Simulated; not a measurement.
**SiH₄ (singlet): one geometry, many settings at distance H1–H2 along a hydrogen transfer = 0.840 Å**

Aim: run SiH₄ (singlet) at one geometry under a spread of methods and options, and see what each costs and gives.

Computed with an electronic-structure code, Gaussian basis. Level: the settings change from run to run.

4 further runs of the same task are left out: 4 that didn't finish.

**1. The geometry**

The geometry derives from fragments relaxed apart (PBE0/def2-TZVP) and kept rigid, so it is no stationary point. A hydrogen atom is moved between rigid fragments.

5 atoms, charge 0, spin multiplicity 1.

Atoms are counted from 1 here; the program's logs count them from 0.

Bond lengths: H1–H2 0.840 Å, H2–Si3 1.676 Å, Si3–H4 1.526 Å, Si3–H5 1.526 Å. Angles: H1–H2–Si3 180.0°, H2–Si3–H4 113.7°, H2–Si3–H5 113.7°, H4–Si3–H5 91.2°.

**2. CCSD(T) on RHF/def2-SVPD**

in.yaml reads:

```yaml
crystal:
  periodic: [false, false, false]
  atoms:
    - {symbol: H, position_ang: [-2.422866, 0.054876, 0.000000]}
    - {symbol: H, position_ang: [-1.582866, 0.054876, 0.000000]}
    - {symbol: Si, position_ang: [0.093134, 0.054876, 0.000000]}
    - {symbol: H, position_ang: [0.705314, -0.819409, 1.090012]}
    - {symbol: H, position_ang: [0.705314, -0.819409, -1.090012]}
basis:
  gaussian: {orbitals: def2-SVPD}
magnetization: {spin_polarized: false}
correlation: {method: ccsd_t, electrons: all}
```

Launch:

```
dft run in.yaml --threads 1 --pin off --events-out ev --progress --plain --max-ram 2393MiB
```

Standard output:

```text
Functional definition: HF
  name "HF"
  cite "Fock, Z. Phys. 61, 126 (1930) doi:10.1007/BF01340294"
  parent pbe
  exchange = exact_x
  correlation = 0
548 factors; integrals over basis functions are off by at most 1.1e-3 eV
mean field evaluation 1: about -7918.2733 eV, gradient 9.5e0 eV
mean field evaluation 2: about -7918.2733 eV, gradient 9.5e0 eV
mean field evaluation 4: about -7918.8176 eV, gradient 6.0e-1 eV
mean field evaluation 8: about -7918.8210 eV, gradient 6.4e-4 eV
mean field evaluation 16: about -7918.8210 eV, gradient 1.6e-6 eV
mean field -7918.82100591 eV, -291.0113043976 hartree, gradient 1.6e-6 eV, S^2 0.000000; 0 other end points of the search recorded, 0 dependent functions left out; unrestricted orbitals would lower it
reference -7918.82100591 eV, -291.0113043976 hartree; 9, 9 occupied and 47, 47 virtual orbitals, 548 factors
second order -3.88078873 eV of doubles, -0.00000000 eV of singles
cycle   1  -4.55430341 eV  change   -6.7e-1 eV  update   7.2e-2
cycle   2  -4.84883389 eV  change   -2.9e-1 eV  update   3.1e-2
cycle   3  -4.86734997 eV  change   -1.9e-2 eV  update   1.2e-2
cycle   4  -4.86899750 eV  change   -1.6e-3 eV  update   5.4e-3
cycle   5  -4.86973117 eV  change   -7.3e-4 eV  update   2.4e-3
cycle   6  -4.86946415 eV  change    2.7e-4 eV  update   1.2e-3
cycle   7  -4.86975526 eV  change   -2.9e-4 eV  update   6.9e-4
cycle   8  -4.86988284 eV  change   -1.3e-4 eV  update   3.1e-4
cycle   9  -4.86973691 eV  change    1.5e-4 eV  update   1.1e-4
cycle  10  -4.86974471 eV  change   -7.8e-6 eV  update   4.3e-5
cycle  11  -4.86975353 eV  change   -8.8e-6 eV  update   1.5e-5
perturbative correction -0.13260405 eV, -0.0048731088 hartree
Total energy: -7923.82336349 eV, -291.1951376480 hartree
```

Wall time 2 s (1 thread of Arm Neoverse N1, shared host).

From the report: correlation -5.0024 eV; T1 0.011; largest double amplitude 0.12.

**3. MRCISD+Q(2,2)/6-31G***

in.yaml: that of step 2 with these lines changed.

```diff
@@ -9,4 +9,4 @@
 basis:
-  gaussian: {orbitals: def2-SVPD}
-magnetization: {spin_polarized: false}
-correlation: {method: ccsd_t, electrons: all}
+  gaussian: {orbitals: "6-31G*"}
+correlation: {method: fic_mrcisd_q, electrons: all, active_space: {window: {electrons: 2, orbitals: 2}}}
+scf: {lower_state_search: light}
```

Same command.

Standard output:

```text
Functional definition: HF
  name "HF"
  cite "Fock, Z. Phys. 61, 126 (1930) doi:10.1007/BF01340294"
  parent pbe
  exchange = exact_x
  correlation = 0
293 factors; integrals over basis functions are off by at most 7.3e-4 eV
mean field evaluation 1: about -7920.1886 eV, gradient 9.3e0 eV
mean field evaluation 2: about -7920.1908 eV, gradient 9.3e0 eV
mean field evaluation 4: about -7920.6837 eV, gradient 5.0e-1 eV
mean field evaluation 8: about -7920.6857 eV, gradient 6.8e-6 eV
mean field -7920.68572606 eV, -291.0798315991 hartree, gradient 1.2e-6 eV, S^2 0.000000; 0 other end points of the search recorded, 0 dependent functions left out; unrestricted orbitals would lower it
reference -7920.68572606 eV, -291.0798315991 hartree; 9, 9 occupied and 18, 18 virtual orbitals, 293 factors
state -7921.24090857 eV, -291.1002341802 hartree
contracted CI cycle   1: correlation 0.00000000 eV, 0.0000000000 hartree, residual 1.44e1 eV
contracted CI cycle   2: correlation -2.78396004 eV, -0.1023086446 hartree, residual 3.27e0 eV
contracted CI cycle   3: correlation -2.96006816 eV, -0.1087804986 hartree, residual 1.25e0 eV
contracted CI cycle   4: correlation -2.99908900 eV, -0.1102144879 hartree, residual 7.40e-1 eV
contracted CI cycle   5: correlation -3.01252146 eV, -0.1107081218 hartree, residual 4.38e-1 eV
contracted CI cycle   6: correlation -3.01705783 eV, -0.1108748302 hartree, residual 2.22e-1 eV
contracted CI cycle   7: correlation -3.01816174 eV, -0.1109153982 hartree, residual 1.23e-1 eV
contracted CI cycle   8: correlation -3.01851737 eV, -0.1109284674 hartree, residual 6.79e-2 eV
contracted CI cycle   9: correlation -3.01860033 eV, -0.1109315159 hartree, residual 3.15e-2 eV
contracted CI cycle  10: correlation -3.01861908 eV, -0.1109322050 hartree, residual 1.39e-2 eV
contracted CI cycle  11: correlation -3.01862245 eV, -0.1109323289 hartree, residual 5.20e-3 eV
contracted CI cycle  12: correlation -3.01862300 eV, -0.1109323492 hartree, residual 2.47e-3 eV
contracted CI cycle  13: correlation -3.01862314 eV, -0.1109323543 hartree, residual 1.36e-3 eV
state -7921.24090857 eV, -291.1002341802 hartree; corrected -7924.50915829 eV, -291.2203401420 hartree
state -7921.21670569 eV, -291.0993447407 hartree
contracted CI cycle   1: correlation 0.00000000 eV, 0.0000000000 hartree, residual 1.48e1 eV
contracted CI cycle   2: correlation -2.91958731 eV, -0.1072928545 hartree, residual 2.85e0 eV
contracted CI cycle   3: correlation -3.05282790 eV, -0.1121893560 hartree, residual 8.22e-1 eV
contracted CI cycle   4: correlation -3.06721589 eV, -0.1127181048 hartree, residual 3.11e-1 eV
contracted CI cycle   5: correlation -3.06917027 eV, -0.1127899272 hartree, residual 1.17e-1 eV
contracted CI cycle   6: correlation -3.06946652 eV, -0.1128008139 hartree, residual 4.38e-2 eV
contracted CI cycle   7: correlation -3.06950338 eV, -0.1128021688 hartree, residual 1.45e-2 eV
contracted CI cycle   8: correlation -3.06950807 eV, -0.1128023409 hartree, residual 5.87e-3 eV
contracted CI cycle   9: correlation -3.06950880 eV, -0.1128023677 hartree, residual 2.26e-3 eV
contracted CI cycle  10: correlation -3.06950892 eV, -0.1128023723 hartree, residual 9.75e-4 eV
state -7921.21670569 eV, -291.0993447407 hartree; corrected -7924.50127240 eV, -291.2200503406 hartree
state -7921.24090857 eV, -291.1002341802 hartree; corrected -7924.50915829 eV, -291.2203401420 hartree
Total energy: -7924.50915829 eV, -291.2203401420 hartree
```

Run time: 1.2 s. Hardware: 1 thread of Arm Neoverse N1, shared host.

From the report: 4 determinants; active occupations 1.97, 0.03.

**4. BCCD(T) on RHF/def2-mTZVP**

in.yaml: that of step 3 with these lines changed.

```diff
@@ -9,4 +9,4 @@
 basis:
-  gaussian: {orbitals: "6-31G*"}
-correlation: {method: fic_mrcisd_q, electrons: all, active_space: {window: {electrons: 2, orbitals: 2}}}
-scf: {lower_state_search: light}
+  gaussian: {orbitals: def2-mTZVP}
+magnetization: {spin_polarized: false}
+correlation: {method: bccd_t, electrons: all}
```

The command is unchanged.

Standard output:

```text
Functional definition: HF
  name "HF"
  cite "Fock, Z. Phys. 61, 126 (1930) doi:10.1007/BF01340294"
  parent pbe
  exchange = exact_x
  correlation = 0
329 factors; integrals over basis functions are off by at most 8.5e-4 eV
mean field evaluation 1: about -7920.6591 eV, gradient 9.6e0 eV
mean field evaluation 2: about -7920.6583 eV, gradient 9.6e0 eV
mean field evaluation 4: about -7921.2270 eV, gradient 5.4e-1 eV
mean field evaluation 8: about -7921.2297 eV, gradient 7.4e-4 eV
mean field evaluation 16: about -7921.2297 eV, gradient 2.1e-6 eV
mean field -7921.22969990 eV, -291.0998222691 hartree, gradient 2.1e-6 eV, S^2 0.000000; 0 other end points of the search recorded, 0 dependent functions left out; unrestricted orbitals would lower it
reference -7921.22969990 eV, -291.0998222691 hartree; 9, 9 occupied and 25, 25 virtual orbitals, 329 factors
second order -3.50371604 eV of doubles, -0.00000000 eV of singles
cycle   1  -4.05948648 eV  change   -5.6e-1 eV  update   7.1e-2
cycle   2  -4.35827901 eV  change   -3.0e-1 eV  update   3.3e-2
cycle   3  -4.37247779 eV  change   -1.4e-2 eV  update   1.2e-2
cycle   4  -4.37464479 eV  change   -2.2e-3 eV  update   5.3e-3
cycle   5  -4.37492401 eV  change   -2.8e-4 eV  update   2.0e-3
cycle   6  -4.37414136 eV  change    7.8e-4 eV  update   9.4e-4
cycle   7  -4.37440720 eV  change   -2.7e-4 eV  update   4.5e-4
cycle   8  -4.37453369 eV  change   -1.3e-4 eV  update   2.2e-4
cycle   9  -4.37443019 eV  change    1.0e-4 eV  update   8.0e-5
cycle  10  -4.37444461 eV  change   -1.4e-5 eV  update   3.2e-5
cycle  11  -4.37443687 eV  change    7.7e-6 eV  update   1.0e-5
perturbative correction -0.11097378 eV, -0.0040782112 hartree
Total energy: -7925.71511055 eV, -291.2646580702 hartree
```

Wall time 0.96 s (1 thread of Arm Neoverse N1, shared host).

From the report: correlation -4.4854 eV; largest double amplitude 0.13.

**5. The runs in one table**

```
                    level  correlated  functions  energy (eV)    time
 CCSD(T) on RHF/def2-SVPD         all         56   -7923.8234     2 s
     MRCISD+Q(2,2)/6-31G*         all         27   -7924.5092   1.2 s
BCCD(T) on RHF/def2-mTZVP         all         34   -7925.7151  0.96 s
```

**6. Results**

| quantity | value |
| --- | --- |
| runs | 3 |
| quickest | BCCD(T) on RHF/def2-mTZVP, 0.96 s |
| slowest | CCSD(T) on RHF/def2-SVPD, 2 s |

Total energies in different bases, with other cores or another treatment of relativity can't be set against each other. CCSD(T) on RHF/def2-SVPD took 2 times as long as BCCD(T) on RHF/def2-mTZVP; the jobs differ in more than the method.
